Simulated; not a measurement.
According to the unnamed program at the PBE level (PAW), Si₃Ru₂ in the orthorhombic phase (Pbcn; Pearson symbol oP40) relaxes to a = 11.131 Å, b = 9.005 Å, c = 5.567 Å. Its formation energy from the elements is -621 meV/atom, with no fitted shifts.

The Kohn–Sham gap is 0.55 eV (direct). The valence maximum lies at Γ and the conduction minimum at Γ.

Measured, for comparison: ΔH_f (eV/atom) -0.63 [room temperature; 298 K; as given in Amanda Wang, Ryan Kingsbury, Matthew McDermott et al., Scientific Reports (2021), doi:10.1038/s41598-021-94550-5] against -0.62. The calculation is for a static lattice.

The first step of the workflow began from a Materials Project structure, measured or hypothetical; the Crystallography Open Database files this formula in space group No. 60, but the cells were not matched. Whether it is the stable phase at ambient conditions was not checked. Symmetry was held in the PBE relaxation; its stability against distortions is not shown here. No spin polarisation was allowed. The references are the lowest solids computed at this level, not always the standard phases. Spin–orbit coupling is left out wherever it is not named.

Potentials: the later of the program's two PAW sets.
